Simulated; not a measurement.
# BH₂+ (triplet): correlated methods under varied settings at distance B1–H2 = 2.826 Å

Aim: run BH₂+ (triplet) at one geometry under a spread of methods and options, and see what each costs and gives.

Program: an electronic-structure code, Gaussian basis. Level of theory: the settings change from run to run. These are calculated values, not measurements.

12 further runs of the same task are left out: 9 that didn't finish, 3 set aside as unsound or not needed.

## (1) The geometry

The geometry derives from a PBE0/def2-TZVP stationary point (not a proven minimum). One bond is set to the value named and the two fragments are kept rigid.

3 atoms, charge 1, spin multiplicity 3.

Atoms are counted from 1 here; the program's logs count them from 0.

Bond lengths: B1–H3 1.291 Å.

Coordinates:

| atom | x (Å) | y (Å) | z (Å) |
| --- | --- | --- | --- |
| B1 | 0.0000 | -0.0664 | -0.2701 |
| H2 | 0.0000 | 1.4892 | 2.0893 |
| H3 | 0.0000 | -0.7770 | 0.8076 |

## (2) BCCD(T) on UHF/cc-pVTZ

The input, in.yaml:

```yaml
crystal:
  periodic: [false, false, false]
  atoms:
    - {symbol: B, position_ang: [0.000000, -0.066400, -0.270086]}
    - {symbol: H, position_ang: [0.000000, 1.489151, 2.089265]}
    - {symbol: H, position_ang: [0.000000, -0.776956, 0.807636]}
basis:
  gaussian: {orbitals: cc-pVTZ}
total_charge: 1
magnetization: {spin_polarized: true, initial_magnetization: 2}
correlation: {method: bccd_t, electrons: all}
scf: {lower_state_search: full}
output: {forces: true}
```

Command:

```sh
$ dft run in.yaml --threads 1 --pin off --events-out ev --progress --plain --max-ram 2393MiB
```

Log, shortened:

```text
Functional definition: HF
  name "HF"
  cite "Fock, Z. Phys. 61, 126 (1930) doi:10.1007/BF01340294"
  parent pbe
[...]
320 factors; integrals over basis functions are off by at most 1.3e-3 eV
[...]
mean field -688.95432767 eV, -25.3186045520 hartree, gradient 3.1e-6 eV, S^2 2.008532; 6 other end points of the search recorded, 0 dependent functions left out
determinant -688.95432767 eV, -25.3186045520 hartree, with singles and doubles -690.70294247 eV, -25.3828649606 hartree
determinant -685.71735557 eV, -25.1996480212 hartree, with singles and doubles -687.37040978 eV, -25.2603966429 hartree
determinant -685.54483967 eV, -25.1933081787 hartree, with singles and doubles -687.16223749 eV, -25.2527464523 hartree
reference -688.95432767 eV, -25.3186045520 hartree; 4, 2 occupied and 54, 56 virtual orbitals, 320 factors
second order -1.30781207 eV of doubles, -0.00000000 eV of singles
cycle   1  -1.69678522 eV  change   -2.6e-1 eV  update   1.7e-2
[...]
cycle  12  -1.70435287 eV  change    2.4e-7 eV  update   9.8e-7
perturbative correction -0.02742955 eV, -0.0010080173 hartree
[...]
Total energy: -690.68611010 eV, -25.3822463822 hartree
Atom 0 at     0.000000    -0.066400    -0.270086 Å, force     0.000000    -0.759966     1.529925 eV/Å
Atom 1 at     0.000000     1.489151     2.089265 Å, force    -0.000000    -0.033357    -0.137159 eV/Å
Atom 2 at     0.000000    -0.776956     0.807636 Å, force    -0.000000     0.793322    -1.392765 eV/Å
Dipole moment:    -0.000000    -0.164727    -0.208281 e Å
```

It took 6 s on 1 thread of Intel Xeon Platinum 8259CL at 2.50GHz, shared host; peak memory 0.3 GiB.

From the report: ⟨S²⟩ of the determinant 2.009 (pure triplet: 2.00); correlation -1.7318 eV; largest double amplitude 0.07.

## (3) BCCD(T)/cc-pVTZ-DK

The input, in.yaml:

```yaml
crystal:
  periodic: [false, false, false]
  atoms:
    - {symbol: B, position_ang: [0.000000, -0.066400, -0.270086]}
    - {symbol: H, position_ang: [0.000000, 1.489151, 2.089265]}
    - {symbol: H, position_ang: [0.000000, -0.776956, 0.807636]}
basis:
  gaussian: {orbitals: cc-pVTZ-DK}
total_charge: 1
magnetization: {spin_polarized: true, initial_magnetization: 2}
hamiltonian: {xc: {name: r2SCAN}}
correlation: {method: bccd_t, electrons: outside_noble_gas}
scf: {omitted_lower_state_checks: [cluster_reference]}
```

Same command.

Log, shortened:

```text
Functional definition: r2SCAN
  name "r2SCAN"
  cite "Furness, Kaplan, Ning, Perdew & Sun, J. Phys. Chem. Lett. 11, 8208 (2020) doi:10.1021/acs.jpclett.0c02405"
  cite "Furness, Kaplan, Ning, Perdew & Sun, J. Phys. Chem. Lett. 11, 9248 (2020) doi:10.1021/acs.jpclett.0c03077"
  parent r2scan
[...]
320 factors; integrals over basis functions are off by at most 1.3e-3 eV
[...]
mean field -692.12110498 eV, -25.4349814716 hartree, gradient 1.7e-6 eV, S^2 2.004637; 1 other end points of the search recorded, 0 dependent functions left out
1 core orbitals not correlated: weight in the atoms' cores, before any rotation towards them, 1.000 or more for the frozen orbitals, at most 0.000 for the correlated occupied ones
reference -688.71949985 eV, -25.3099747886 hartree; 3, 1 occupied and 54, 56 virtual orbitals, 320 factors
second order -1.21371653 eV of doubles, -0.23186161 eV of singles
cycle   1  -1.72391333 eV  change   -2.8e-1 eV  update   5.2e-2
[...]
cycle  13  -1.87220160 eV  change    1.0e-6 eV  update   1.1e-6
perturbative correction -0.02436614 eV, -0.0008954391 hartree
Total energy: -690.61606759 eV, -25.3796723676 hartree
Relativity: scalar
Checks for a lower state left out: cluster_reference
```

It took 2.7 s on 1 thread of Intel Xeon Platinum 8259CL at 2.50GHz, shared host.

From the report: ⟨S²⟩ of the determinant 2.005 (pure triplet: 2.00); correlation -1.8966 eV; largest double amplitude 0.07.

## (4) CCSD(T) on UHF/def2-SVPD

The input, in.yaml:

```yaml
crystal:
  periodic: [false, false, false]
  atoms:
    - {symbol: B, position_ang: [0.000000, -0.066400, -0.270086]}
    - {symbol: H, position_ang: [0.000000, 1.489151, 2.089265]}
    - {symbol: H, position_ang: [0.000000, -0.776956, 0.807636]}
basis:
  gaussian: {orbitals: def2-SVPD, point_charges: [{charge: -0.50, position_ang: [4.308, 0.500, -0.407]}]}
total_charge: 1
magnetization: {spin_polarized: true, initial_magnetization: 2}
correlation: {method: ccsd_t, electrons: all}
output: {forces: true}
```

The command is unchanged.

Log, shortened:

```text
Functional definition: HF
  name "HF"
  cite "Fock, Z. Phys. 61, 126 (1930) doi:10.1007/BF01340294"
  parent pbe
[...]
361 factors; integrals over basis functions are off by at most 3.7e-4 eV
[...]
mean field -689.80133311 eV, -25.3497314276 hartree, gradient 8.6e-7 eV, S^2 2.006814; 1 other end points of the search recorded, 0 dependent functions left out
determinant -689.80133311 eV, -25.3497314276 hartree, with singles and doubles -691.16303755 eV, -25.3997731430 hartree
determinant -686.46838044 eV, -25.2272476763 hartree, with singles and doubles -687.72429424 eV, -25.2734016569 hartree
reference -689.80133311 eV, -25.3497314276 hartree; 4, 2 occupied and 32, 34 virtual orbitals, 361 factors
second order -0.95117338 eV of doubles, -0.00000000 eV of singles
cycle   1  -1.33505651 eV  change   -9.6e-2 eV  update   1.6e-2
[...]
cycle  12  -1.34795770 eV  change    7.0e-7 eV  update   9.3e-7
perturbative correction -0.01925896 eV, -0.0007077536 hartree
[...]
Total energy: -691.16854977 eV, -25.3999757131 hartree
Atom 0 at     0.000000    -0.066400    -0.270086 Å, force     0.323572    -0.629463     1.280963 eV/Å
Atom 1 at     0.000000     1.489151     2.089265 Å, force     0.006761    -0.005010    -0.091159 eV/Å
Atom 2 at     0.000000    -0.776956     0.807636 Å, force     0.043578     0.688380    -1.216292 eV/Å
Dipole moment:     0.048737    -0.154044    -0.226206 e Å
```

It took 1.7 s on 1 thread of Intel Xeon Platinum 8259CL at 2.50GHz, shared host.

From the report: ⟨S²⟩ of the determinant 2.007 (pure triplet: 2.00); correlation -1.3672 eV; T1 0.015; largest double amplitude 0.07.

## (5) CASSCF(4,8)/6-31G

The input, in.yaml:

```yaml
crystal:
  periodic: [false, false, false]
  atoms:
    - {symbol: B, position_ang: [0.000000, -0.066400, -0.270086]}
    - {symbol: H, position_ang: [0.000000, 1.489151, 2.089265]}
    - {symbol: H, position_ang: [0.000000, -0.776956, 0.807636]}
basis:
  gaussian: {orbitals: 6-31G}
total_charge: 1
magnetization: {spin_polarized: false, initial_magnetization: 2}
correlation: {active_space: {window: {electrons: 4, orbitals: 8}}}
scf: {lower_state_search: light}
```

Launched as before.

Log:

```text
Functional definition: HF
  name "HF"
  cite "Fock, Z. Phys. 61, 126 (1930) doi:10.1007/BF01340294"
  parent pbe
  exchange = exact_x
  correlation = 0
191 factors; integrals over basis functions are off by at most 3.1e-4 eV
mean field evaluation 1: about -687.3763 eV, gradient 6.9e0 eV
mean field evaluation 2: about -687.3753 eV, gradient 6.9e0 eV
mean field evaluation 4: about -688.4874 eV, gradient 8.0e-1 eV
mean field evaluation 8: about -688.5030 eV, gradient 2.2e-4 eV
mean field -688.50302650 eV, -25.3020195396 hartree, gradient 2.4e-6 eV, S^2 2.000000; 0 other end points of the search recorded, 0 dependent functions left out
reference -688.50302650 eV, -25.3020195396 hartree; 4, 2 occupied and 9, 11 virtual orbitals, 191 factors
state -689.53644052 eV, -25.3399968044 hartree
Total energy: -689.53644052 eV, -25.3399968044 hartree
```

It took 1.4 s on 1 thread of Intel Xeon Platinum 8259CL at 2.50GHz, shared host.

From the report: 784 determinants; active occupations 1.94, 1.00, 0.99, 0.02, 0.02, 0.02, 0.00, 0.00.

## (6) CASSCF(6,7)/def2-mTZVP

in.yaml: that of step 5 with these lines changed.

```diff
@@ -7,6 +7,6 @@
 basis:
-  gaussian: {orbitals: 6-31G}
+  gaussian: {orbitals: def2-mTZVP}
 total_charge: 1
 magnetization: {spin_polarized: false, initial_magnetization: 2}
-correlation: {active_space: {window: {electrons: 4, orbitals: 8}}}
-scf: {lower_state_search: light}
+correlation: {active_space: {window: {electrons: 6, orbitals: 7}}}
+accuracy: high
```

Same command.

Log:

```text
Functional definition: HF
  name "HF"
  cite "Fock, Z. Phys. 61, 126 (1930) doi:10.1007/BF01340294"
  parent pbe
  exchange = exact_x
  correlation = 0
460 factors; integrals over basis functions are off by at most 8.0e-9 eV
mean field evaluation 1: about -687.3618 eV, gradient 6.9e0 eV
mean field evaluation 2: about -687.3614 eV, gradient 6.9e0 eV
mean field evaluation 4: about -688.7363 eV, gradient 1.3e0 eV
mean field evaluation 8: about -688.7796 eV, gradient 8.0e-4 eV
mean field -688.77957470 eV, -25.3121824987 hartree, gradient 2.6e-8 eV, S^2 2.000000; 0 other end points of the search recorded, 0 dependent functions left out
reference -688.77957470 eV, -25.3121824987 hartree; 4, 2 occupied and 21, 23 virtual orbitals, 460 factors
state -689.86241970 eV, -25.3519763183 hartree
1 active orbitals were swapped for others, from the solution at -689.68308843 eV, -25.3453860159 hartree to that at -689.86241970 eV, -25.3519763183 hartree; typed "places" are swapped only where nearly empty or full, and so, without "given_window_search", are "orbital_numbers", "shells" and a window whose orbitals a file names under [Active]
Total energy: -689.86241970 eV, -25.3519763183 hartree
```

Wall time 4.9 s (1 thread of Intel Xeon Platinum 8259CL at 2.50GHz, shared host).

From the report: 1,225 determinants; active occupations 2.00, 1.96, 1.00, 0.99, 0.02, 0.02, 0.00.

## (7) The runs in one table

| level | correlated | functions | energy (eV) | time |
| --- | --- | --- | --- | --- |
| BCCD(T) on UHF/cc-pVTZ | all | 58 | -690.6861 | 6 s |
| BCCD(T)/cc-pVTZ-DK (on r2SCAN orbitals) | outside noble gas | 58 | -690.6161 | 2.7 s |
| CCSD(T) on UHF/def2-SVPD (beside a point charge) | all | 36 | -691.1685 | 1.7 s |
| CASSCF(4,8)/6-31G |  | 13 | -689.5364 | 1.4 s |
| CASSCF(6,7)/def2-mTZVP |  | 25 | -689.8624 | 4.9 s |

## (8) Results

| quantity | value |
| --- | --- |
| runs | 5 |
| quickest | CASSCF(4,8)/6-31G, 1.4 s |
| slowest | BCCD(T) on UHF/cc-pVTZ, 6 s |

In words: Total energies in different bases, with other cores or another treatment of relativity can't be set against each other. BCCD(T) on UHF/cc-pVTZ took 4 times as long as CASSCF(4,8)/6-31G; the jobs differ in more than the method.
